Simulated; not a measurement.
According to DFT-PBE with PAW potentials, CeO₂ in the fluorite structure (Fm-3m) relaxes to a = 5.464 Å. Ce has 8 nearest neighbours from 2.37 Å (cubic); O has 4 nearest neighbours from 2.37 Å (tetrahedral). Its formation energy from the elements is -3.41 eV/atom, with no fitted shifts.

It is gapped at this level: 1.89 eV (indirect). The valence maximum lies on the K–Γ line, 29 % of the way from K and the conduction minimum at L (4 equivalent valleys).

Measured, for comparison: a (Å) 5.391 [0 K or low temperature; 0 K; as given in arXiv:2411.06536] against 5.464; ΔH_f (eV/atom) -3.76 [room temperature; 298 K; as given in CRC Handbook of Chemistry and Physics, Standard Thermodynamic Properties of Chemical Substances] against -3.41. The calculation is for a static lattice.

The cell was relaxed with PBE under the symmetry of its start. The run is not spin-polarised. The 4f shell is in the valence. No Hubbard U is applied. The references are the lowest solids computed at this level, not always the standard phases (solids in place of the gases). Scalar-relativistic: spin–orbit coupling is off unless named, which matters more the heavier the elements.

Potentials: the later of the program's two PAW sets.
